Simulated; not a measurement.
**Al2NH5: one molecule under many settings**

How do the results and run time of Al2NH5 respond when the settings are drawn wide?

Computed with an electronic-structure code, Gaussian basis. Level: the settings change from run to run.

1 further run of the same task is left out (it didn't finish).

### Step 1. The molecule

An earlier PBE0-D4 in a triple-zeta def2 set relaxation fixed the geometry.

SMILES `[NH2][AlH][AlH2]`, 8 atoms, charge 0, spin multiplicity 1.

Atoms are counted from 1 here; the program's logs count them from 0.

Bond lengths: N1–Al2 1.774 Å, N1–H4 1.008 Å, N1–H5 1.008 Å, Al2–Al3 2.596 Å, Al2–H6 1.593 Å, Al3–H7 1.595 Å, Al3–H8 1.598 Å. Angles: Al2–N1–H4 124.7°, Al2–N1–H5 125.1°, H4–N1–H5 110.1°, N1–Al2–Al3 116.7°, N1–Al2–H6 114.9°, Al3–Al2–H6 128.4°, Al2–Al3–H7 123.4°, Al2–Al3–H8 120.9°, H7–Al3–H8 115.7°.

### Step 2. BLYP/STO-3G

Set apart from the defaults: D3(BJ) dispersion.

in.yaml

```yaml
crystal:
  periodic: [false, false, false]
  atoms:
    - {symbol: N, position_ang: [-1.287098, 0.844019, -0.929287]}
    - {symbol: Al, position_ang: [0.195091, 0.876118, 0.044439]}
    - {symbol: Al, position_ang: [1.120304, -1.417230, 0.833596]}
    - {symbol: H, position_ang: [-1.780361, 0.006990, -1.196256]}
    - {symbol: H, position_ang: [-1.757306, 1.656253, -1.297593]}
    - {symbol: H, position_ang: [0.784707, 2.329743, 0.322575]}
    - {symbol: H, position_ang: [2.376954, -1.569386, 1.804768]}
    - {symbol: H, position_ang: [0.439809, -2.783510, 0.361959]}
basis:
  gaussian: {orbitals: STO-3G}
hamiltonian: {xc: {name: BLYP}, dispersion: d3bj}
output: {forces: true}
```

On the command line:

```bash
$ dft run in.yaml --threads 2 --pin off --events-out ev --progress --plain --max-ram 4352MiB
```

Standard output:

```text
Functional definition: BLYP
  name "BLYP"
  cite "Becke, Phys. Rev. A 38, 3098 (1988) doi:10.1103/PhysRevA.38.3098"
  cite "Lee, Yang & Parr, Phys. Rev. B 37, 785 (1988) doi:10.1103/PhysRevB.37.785"
  parameter beta = 0.0042
  parameter a = 0.04918
  parameter b = 0.132
  parameter c = 0.2533
  parameter d = 0.349
  exchange = b88_x(beta = beta)
  correlation = lyp_c(a = a, b = b, c = c, d = d)
316 factors; integrals over basis functions are off by at most 1.3e-4 eV
mean field evaluation 1: about -14578.7141 eV, gradient 3.5e1 eV
mean field evaluation 2: about -14547.4320 eV, gradient 9.6e1 eV
mean field evaluation 4: about -14583.0594 eV, gradient 2.4e0 eV
mean field evaluation 8: about -14583.0365 eV, gradient 3.8e-2 eV
mean field -14583.03650568 eV, -535.9167068464 hartree, gradient 2.0e-5 eV, S^2 0.000000; 0 other end points of the search recorded, 0 dependent functions left out
the calculation of the forces begins
reference -14583.03677650 eV, -535.9167167992 hartree; 19, 19 occupied and 9, 9 virtual orbitals, 316 factors
Total energy: -14583.30095150 eV, -535.9264250513 hartree
Atom 0 at    -1.287098     0.844019    -0.929287 Å, force     2.682291     0.205238     1.757490 eV/Å
Atom 1 at     0.195091     0.876118     0.044439 Å, force     0.874759    -1.087609     0.665993 eV/Å
Atom 2 at     1.120304    -1.417230     0.833596 Å, force    -0.452617     0.971032    -0.374134 eV/Å
Atom 3 at    -1.780361     0.006990    -1.196256 Å, force    -1.087463    -1.630936    -0.600988 eV/Å
Atom 4 at    -1.757306     1.656253    -1.297593 Å, force    -1.055355     1.566742    -0.811206 eV/Å
Atom 5 at     0.784707     2.329743     0.322575 Å, force    -0.569048    -1.112905    -0.291009 eV/Å
Atom 6 at     2.376954    -1.569386     1.804768 Å, force    -0.989588     0.059060    -0.762886 eV/Å
Atom 7 at     0.439809    -2.783510     0.361959 Å, force     0.597020     1.029379     0.416741 eV/Å
Dipole moment:    -0.181165     0.041771    -0.124309 e Å
```

It took 0.55 s on 2 threads of Arm Neoverse V1, shared host.

Largest force 3.213 eV/Å, dipole 1.07 D.

### Step 3. revPBE/cc-pVTZ-DK

Set apart from the defaults: charge +1, multiplicity 2, high accuracy, the search for lower states set to off.

in.yaml: that of step 2 with these lines changed.

```diff
@@ -12,4 +12,8 @@
 basis:
-  gaussian: {orbitals: STO-3G}
-hamiltonian: {xc: {name: BLYP}, dispersion: d3bj}
+  gaussian: {orbitals: cc-pVTZ-DK}
+total_charge: 1
+magnetization: {spin_polarized: true, initial_magnetization: 1}
+hamiltonian: {xc: {name: revPBE}}
+accuracy: high
+scf: {lower_state_search: off}
 output: {forces: true}
```

Launched as before.

Standard output:

```text
Functional definition: revPBE
  name "revPBE"
  cite "Zhang & Yang, Phys. Rev. Lett. 80, 890 (1998) doi:10.1103/PhysRevLett.80.890"
  cite "Perdew, Burke & Ernzerhof, Phys. Rev. Lett. 77, 3865 (1996) doi:10.1103/PhysRevLett.77.3865"
  parameter kappa = 1.245
  parameter beta = 0.06672455060314922
  exchange = pbe_x(kappa = kappa, mu = beta*pi^2/3)
  correlation = pbe_c(beta = beta)
these checks for a lower state are left out or cut short: stability, starts, cluster_reference, orbital_swaps, neighbouring_geometries, increment
2927 factors; integrals over basis functions are off by at most 7.7e-9 eV
mean field evaluation 1: about -14758.7753 eV, gradient 7.3e1 eV
mean field evaluation 2: about -14632.7426 eV, gradient 1.2e2 eV
mean field evaluation 4: about -14771.1794 eV, gradient 2.7e1 eV
mean field evaluation 8: about -14779.1767 eV, gradient 6.3e0 eV
mean field evaluation 16: about -14779.4341 eV, gradient 8.1e-1 eV
mean field -14779.44038070 eV, -543.1344161263 hartree, gradient 9.6e-9 eV, S^2 0.754507; 0 other end points of the search recorded, 0 dependent functions left out
the calculation of the forces begins
reference -14779.44038659 eV, -543.1344163426 hartree; 19, 18 occupied and 149, 150 virtual orbitals, 2927 factors
Total energy: -14779.44038659 eV, -543.1344163426 hartree
Relativity: scalar
Atom 0 at    -1.287098     0.844019    -0.929287 Å, force     0.496235    -0.623519     0.062720 eV/Å
Atom 1 at     0.195091     0.876118     0.044439 Å, force    -0.673139     1.373919    -0.441979 eV/Å
Atom 2 at     1.120304    -1.417230     0.833596 Å, force     0.690877    -1.621624     0.754039 eV/Å
Atom 3 at    -1.780361     0.006990    -1.196256 Å, force    -0.291141    -0.356786    -0.326770 eV/Å
Atom 4 at    -1.757306     1.656253    -1.297593 Å, force    -0.390178     0.496845     0.111137 eV/Å
Atom 5 at     0.784707     2.329743     0.322575 Å, force     0.491632    -0.060287     0.167331 eV/Å
Atom 6 at     2.376954    -1.569386     1.804768 Å, force     0.091064     0.538699     0.030994 eV/Å
Atom 7 at     0.439809    -2.783510     0.361959 Å, force    -0.415350     0.252752    -0.357472 eV/Å
Dipole moment:     0.031118    -0.061893    -0.003808 e Å
Checks for a lower state left out: stability, starts, cluster_reference, orbital_swaps, neighbouring_geometries, increment
```

Run time: 14 s. Hardware: 2 threads of Arm Neoverse V1, shared host; peak memory 0.51 GiB.

Largest force 1.917 eV/Å, ⟨S²⟩ 0.755.

### Step 4. CCSD(T)/pcseg-2

This run has unrestricted orbitals.

in.yaml: that of step 3 with these lines changed.

```diff
@@ -12,8 +12,5 @@
 basis:
-  gaussian: {orbitals: cc-pVTZ-DK}
-total_charge: 1
-magnetization: {spin_polarized: true, initial_magnetization: 1}
-hamiltonian: {xc: {name: revPBE}}
-accuracy: high
-scf: {lower_state_search: off}
-output: {forces: true}
+  gaussian: {orbitals: pcseg-2}
+magnetization: {spin_polarized: true, initial_magnetization: 0}
+hamiltonian: {xc: {name: HF}}
+correlation: {method: ccsd_t}
```

Launched as before.

Standard output:

```text
Functional definition: HF
  name "HF"
  cite "Fock, Z. Phys. 61, 126 (1930) doi:10.1007/BF01340294"
  parent pbe
  exchange = exact_x
  correlation = 0
1014 factors; integrals over basis functions are off by at most 9.0e-4 eV
mean field evaluation 1: about -14723.9606 eV, gradient 2.8e1 eV
mean field evaluation 2: about -14723.9657 eV, gradient 2.8e1 eV
mean field evaluation 4: about -14727.7733 eV, gradient 2.1e0 eV
mean field evaluation 8: about -14727.8192 eV, gradient 8.3e-4 eV
mean field evaluation 16: about -14727.8183 eV, gradient 2.8e-1 eV
mean field evaluation 32: about -14724.6912 eV, gradient 2.7e0 eV
mean field evaluation 64: about -14722.5557 eV, gradient 7.2e-2 eV
mean field evaluation 96: about -14724.8721 eV, gradient 2.1e-3 eV
mean field -14727.81920860 eV, -541.2373730416 hartree, gradient 9.8e-6 eV, S^2 0.000000; 3 other end points of the search recorded, 0 dependent functions left out
determinant -14727.81920860 eV, -541.2373730416 hartree, with singles and doubles -14739.06090995 eV, -541.6504979463 hartree
determinant -14724.87206749 eV, -541.1290676034 hartree, with singles and doubles -14735.94371454 eV, -541.5359431279 hartree
11 core orbitals not correlated: weight in the atoms' cores, before any rotation towards them, 1.000 or more for the frozen orbitals, at most 0.000 for the correlated occupied ones
reference -14727.81920860 eV, -541.2373730416 hartree; 8, 8 occupied and 149, 149 virtual orbitals, 1014 factors
second order -9.99511259 eV of doubles, -0.00000000 eV of singles
cycle   1  -11.02452983 eV  change   -6.7e-1 eV  update   2.5e-2
cycle   2  -11.04399451 eV  change   -1.9e-2 eV  update   5.5e-3
cycle   3  -11.04479205 eV  change   -8.0e-4 eV  update   2.7e-3
cycle   4  -11.04571938 eV  change   -9.3e-4 eV  update   9.6e-4
cycle   5  -11.04603068 eV  change   -3.1e-4 eV  update   4.6e-4
cycle   6  -11.04600878 eV  change    2.2e-5 eV  update   1.5e-4
cycle   7  -11.04602081 eV  change   -1.2e-5 eV  update   7.1e-5
cycle   8  -11.04604782 eV  change   -2.7e-5 eV  update   2.1e-5
cycle   9  -11.04604458 eV  change    3.2e-6 eV  update   7.8e-6
perturbative correction -0.34233000 eV, -0.0125803956 hartree
Total energy: -14739.20758319 eV, -541.6558880884 hartree
```

It took 68 s on 2 threads of Arm Neoverse V1, shared host; peak memory 3 GiB.

⟨S²⟩ 0.000, T1 0.011.

### Step 5. SPW92/ANO-RCC-VTZP

This run has charge +1, multiplicity 2, coordinates scaled by 0.96, high accuracy.

in.yaml

```yaml
crystal:
  periodic: [false, false, false]
  atoms:
    - {symbol: N, position_ang: [-1.235614, 0.810259, -0.892115]}
    - {symbol: Al, position_ang: [0.187287, 0.841073, 0.042661]}
    - {symbol: Al, position_ang: [1.075492, -1.360541, 0.800252]}
    - {symbol: H, position_ang: [-1.709146, 0.006710, -1.148406]}
    - {symbol: H, position_ang: [-1.687014, 1.590003, -1.245689]}
    - {symbol: H, position_ang: [0.753319, 2.236554, 0.309672]}
    - {symbol: H, position_ang: [2.281876, -1.506610, 1.732577]}
    - {symbol: H, position_ang: [0.422217, -2.672169, 0.347480]}
basis:
  gaussian: {orbitals: ANO-RCC-VTZP}
total_charge: 1
magnetization: {spin_polarized: true, initial_magnetization: 1}
hamiltonian: {xc: {name: SPW92}}
accuracy: high
output: {forces: true}
```

Same command.

Standard output:

```text
Functional definition: SPW92
  name "SPW92"
  cite "Dirac, Proc. Camb. Phil. Soc. 26, 376 (1930) doi:10.1017/S0305004100016108"
  cite "Slater, Phys. Rev. 81, 385 (1951) doi:10.1103/PhysRev.81.385"
  cite "Perdew & Wang, Phys. Rev. B 45, 13244 (1992) doi:10.1103/PhysRevB.45.13244"
  exchange = slater_x
  correlation = pw_c
3142 factors; integrals over basis functions are off by at most 2.9e-9 eV
mean field evaluation 1: about -14688.8593 eV, gradient 7.7e1 eV
mean field evaluation 2: about -14558.5296 eV, gradient 1.3e2 eV
mean field evaluation 4: about -14706.6863 eV, gradient 2.2e1 eV
mean field evaluation 8: about -14711.2020 eV, gradient 3.1e0 eV
mean field evaluation 16: about -14711.2702 eV, gradient 6.3e-3 eV
mean field evaluation 32: about -14711.2702 eV, gradient 9.4e-8 eV
mean field -14711.27024481 eV, -540.6292098398 hartree, gradient 9.4e-8 eV, S^2 0.753012; 6 other end points of the search recorded, 0 dependent functions left out
the calculation of the forces begins
reference -14711.27025190 eV, -540.6292101000 hartree; 19, 18 occupied and 149, 150 virtual orbitals, 3142 factors
Total energy: -14711.27025190 eV, -540.6292101000 hartree
Relativity: scalar
Atom 0 at    -1.235614     0.810259    -0.892115 Å, force     1.695309    -0.725129     1.136586 eV/Å
Atom 1 at     0.187287     0.841073     0.042661 Å, force    -0.406225     1.038792    -0.342363 eV/Å
Atom 2 at     1.075492    -1.360541     0.800252 Å, force     0.627444    -1.236222     0.544628 eV/Å
Atom 3 at    -1.709146     0.006710    -1.148406 Å, force    -1.439575    -2.232633    -0.823378 eV/Å
Atom 4 at    -1.687014     1.590003    -1.245689 Å, force    -1.244376     2.332896    -0.924440 eV/Å
Atom 5 at     0.753319     2.236554     0.309672 Å, force     0.847089     0.746819     0.477182 eV/Å
Atom 6 at     2.281876    -1.506610     1.732577 Å, force     0.774787     0.518848     0.574708 eV/Å
Atom 7 at     0.422217    -2.672169     0.347480 Å, force    -0.854453    -0.443372    -0.642923 eV/Å
Dipole moment:     0.115712    -0.112683     0.079024 e Å
```

Run time: 2.1 min. Hardware: 2 threads of Arm Neoverse V1, shared host; peak memory 0.92 GiB.

Largest force 2.801 eV/Å, ⟨S²⟩ 0.753.

### Step 6. wB97/cc-pVTZ

Set apart from the defaults: charge +1, multiplicity 2, restricted open-shell orbitals, relativity set to none.

in.yaml

```yaml
crystal:
  periodic: [false, false, false]
  atoms:
    - {symbol: N, position_ang: [-1.287098, 0.844019, -0.929287]}
    - {symbol: Al, position_ang: [0.195091, 0.876118, 0.044439]}
    - {symbol: Al, position_ang: [1.120304, -1.417230, 0.833596]}
    - {symbol: H, position_ang: [-1.780361, 0.006990, -1.196256]}
    - {symbol: H, position_ang: [-1.757306, 1.656253, -1.297593]}
    - {symbol: H, position_ang: [0.784707, 2.329743, 0.322575]}
    - {symbol: H, position_ang: [2.376954, -1.569386, 1.804768]}
    - {symbol: H, position_ang: [0.439809, -2.783510, 0.361959]}
basis:
  gaussian: {orbitals: cc-pVTZ}
total_charge: 1
magnetization: {spin_polarized: false, initial_magnetization: 1}
hamiltonian: {xc: {name: wB97}, pseudopotentials: {relativity: none}}
```

Launched as before.

Standard output:

```text
Functional definition: wB97
  name "wB97"
  cite "Chai & Head-Gordon, J. Chem. Phys. 128, 084106 (2008) doi:10.1063/1.2834918"
  cite "Becke, J. Chem. Phys. 107, 8554 (1997) doi:10.1063/1.475007"
  parameter omega = 0.4/bohr
  parameter cx1 = 1.13116
  parameter cx2 = -2.74915
  parameter cx3 = 12.0900
  parameter cx4 = -5.71642
  parameter css1 = -2.55352
  parameter css2 = 11.8926
  parameter css3 = -26.9452
  parameter css4 = 17.0927
  parameter cos1 = 3.99051
  parameter cos2 = -17.0066
  parameter cos3 = 1.07292
  parameter cos4 = 8.88211
  # The coefficients of nought are those of the uniform gas.
  exchange = spin_sum(e_x_unif_sr(omega)*poly(b97_u_x, 1, cx1, cx2, cx3, cx4)) + exact_x_lr(omega)
  correlation = spin_sum(e_c_pw_same_spin*poly(b97_u_same, 1, css1, css2, css3, css4))
      + integral(e_c_pw_opposite_spin*poly(b97_u_opposite, 1, cos1, cos2, cos3, cos4))
1021 factors; their error is unknown
372 factors; integrals over basis functions are off by at most 3.4e-5 eV
mean field evaluation 1: about -14744.8906 eV, gradient 7.7e1 eV
mean field evaluation 2: about -14723.4931 eV, gradient 1.0e2 eV
mean field evaluation 4: about -14756.6511 eV, gradient 3.6e0 eV
mean field evaluation 8: about -14756.7160 eV, gradient 1.1e-1 eV
mean field evaluation 16: about -14756.6986 eV, gradient 6.7e-5 eV
mean field evaluation 32: about -14739.5621 eV, gradient 2.0e1 eV
mean field -14756.69864644 eV, -542.2986728072 hartree, gradient 6.7e-5 eV, S^2 0.750000; 4 other end points of the search recorded, 0 dependent functions left out
reference -14756.69863358 eV, -542.2986723344 hartree; 19, 18 occupied and 149, 150 virtual orbitals, 1021 factors
Total energy: -14756.69863358 eV, -542.2986723344 hartree
```

It took 18 s on 2 threads of Arm Neoverse V1, shared host; peak memory 0.44 GiB.

### Step 7. B97/def2-TZVPP

in.yaml: that of step 6 with these lines changed.

```diff
@@ -12,5 +12,3 @@
 basis:
-  gaussian: {orbitals: cc-pVTZ}
-total_charge: 1
-magnetization: {spin_polarized: false, initial_magnetization: 1}
-hamiltonian: {xc: {name: wB97}, pseudopotentials: {relativity: none}}
+  gaussian: {orbitals: def2-TZVPP}
+hamiltonian: {xc: {name: B97}}
```

Same command.

Standard output:

```text
Functional definition: B97
  name "B97"
  cite "Becke, J. Chem. Phys. 107, 8554 (1997) doi:10.1063/1.475007"
  parameter cx = 0.1943
  parameter cx0 = 0.8094
  parameter cx1 = 0.5073
  parameter cx2 = 0.7481
  parameter css0 = 0.1737
  parameter css1 = 2.3487
  parameter css2 = -2.4868
  parameter cos0 = 0.9454
  parameter cos1 = 0.7471
  parameter cos2 = -4.5961
  exchange = spin_sum(e_x_unif_s*poly(b97_u_x, cx0, cx1, cx2)) + cx*exact_x
  correlation = spin_sum(e_c_pw_same_spin*poly(b97_u_same, css0, css1, css2))
      + integral(e_c_pw_opposite_spin*poly(b97_u_opposite, cos0, cos1, cos2))
1026 factors; their error is unknown
mean field evaluation 1: about -14755.6890 eV, gradient 6.6e1 eV
mean field evaluation 2: about -14711.7933 eV, gradient 1.2e2 eV
mean field evaluation 4: about -14764.2509 eV, gradient 4.6e0 eV
mean field evaluation 8: about -14764.3010 eV, gradient 6.0e-2 eV
mean field evaluation 16: about -14764.3152 eV, gradient 7.0e-5 eV
mean field -14764.31518211 eV, -542.5785753302 hartree, gradient 7.0e-5 eV, S^2 0.000000; 0 other end points of the search recorded, 0 dependent functions left out
reference -14764.31521382 eV, -542.5785764957 hartree; 19, 19 occupied and 166, 166 virtual orbitals, 1026 factors
Total energy: -14764.31521382 eV, -542.5785764957 hartree
```

Run time: 5.5 s. Hardware: 2 threads of Arm Neoverse V1, shared host; peak memory 0.4 GiB.

### Step 8. B2GP-PLYP/6-31++G**

Options: unrestricted orbitals, coordinates scaled by 1.05, high accuracy.

in.yaml

```yaml
crystal:
  periodic: [false, false, false]
  atoms:
    - {symbol: N, position_ang: [-1.351453, 0.886220, -0.975751]}
    - {symbol: Al, position_ang: [0.204845, 0.919924, 0.046661]}
    - {symbol: Al, position_ang: [1.176319, -1.488091, 0.875275]}
    - {symbol: H, position_ang: [-1.869379, 0.007339, -1.256069]}
    - {symbol: H, position_ang: [-1.845172, 1.739066, -1.362473]}
    - {symbol: H, position_ang: [0.823943, 2.446230, 0.338704]}
    - {symbol: H, position_ang: [2.495801, -1.647855, 1.895006]}
    - {symbol: H, position_ang: [0.461800, -2.922685, 0.380057]}
basis:
  gaussian: {orbitals: "6-31++G**"}
magnetization: {spin_polarized: true, initial_magnetization: 0}
hamiltonian: {xc: {name: B2GP-PLYP}}
accuracy: high
output: {forces: true}
```

Launched as before.

Standard output:

```text
Functional definition: B2GP-PLYP
  name "B2GP-PLYP"
  cite "Karton, Tarnopolsky, Lamère, Schatz & Martin, J. Phys. Chem. A 112, 12868 (2008) doi:10.1021/jp801805p"
  cite "Becke, Phys. Rev. A 38, 3098 (1988) doi:10.1103/PhysRevA.38.3098"
  cite "Lee, Yang & Parr, Phys. Rev. B 37, 785 (1988) doi:10.1103/PhysRevB.37.785"
  parameter a = 0.65
  parameter c = 0.36
  exchange = (1 - a)*b88_x + a*exact_x
  correlation = (1 - c)*lyp_c + c*(mp2_os + mp2_ss)
1943 factors; integrals over basis functions are off by at most 7.3e-9 eV
mean field evaluation 1: about -14744.6817 eV, gradient 3.5e1 eV
mean field evaluation 2: about -14744.7033 eV, gradient 3.5e1 eV
mean field evaluation 4: about -14749.9957 eV, gradient 3.0e0 eV
mean field evaluation 8: about -14750.0561 eV, gradient 8.7e-2 eV
mean field evaluation 16: about -14750.0562 eV, gradient 4.9e-5 eV
mean field -14750.05624695 eV, -542.0545691281 hartree, gradient 6.1e-8 eV, S^2 0.000000; 1 other end points of the search recorded, 0 dependent functions left out
11 core orbitals not correlated: weight in the atoms' cores, before any rotation towards them, 1.000 or more for the frozen orbitals, at most 0.000 for the correlated occupied ones
reference -14750.05626857 eV, -542.0545699225 hartree; 8, 8 occupied and 76, 76 virtual orbitals, 1943 factors
second order -9.71212331 eV of doubles, -0.00000000 eV of singles
the calculation of the forces begins
Total energy: -14753.55263296 eV, -542.1830589441 hartree
Atom 0 at    -1.351453     0.886220    -0.975751 Å, force    -0.646903    -0.023024    -0.428934 eV/Å
Atom 1 at     0.204845     0.919924     0.046661 Å, force    -0.533948     0.243672    -0.365051 eV/Å
Atom 2 at     1.176319    -1.488091     0.875275 Å, force     0.094539    -0.327652     0.086958 eV/Å
Atom 3 at    -1.869379     0.007339    -1.256069 Å, force     0.948899     1.648662     0.510608 eV/Å
Atom 4 at    -1.845172     1.739066    -1.362473 Å, force     0.907142    -1.593279     0.711528 eV/Å
Atom 5 at     0.823943     2.446230     0.338704 Å, force    -0.395135    -0.953147    -0.189038 eV/Å
Atom 6 at     2.495801    -1.647855     1.895006 Å, force    -0.813959     0.116898    -0.630061 eV/Å
Atom 7 at     0.461800    -2.922685     0.380057 Å, force     0.439365     0.887870     0.303989 eV/Å
Dipole moment:    -0.165912     0.031265    -0.114516 e Å
```

It took 26 s on 2 threads of Arm Neoverse V1, shared host; peak memory 0.56 GiB.

Largest force 1.970 eV/Å, dipole 0.98 D, ⟨S²⟩ 0.000.

(Continued in part 2 of 2.)
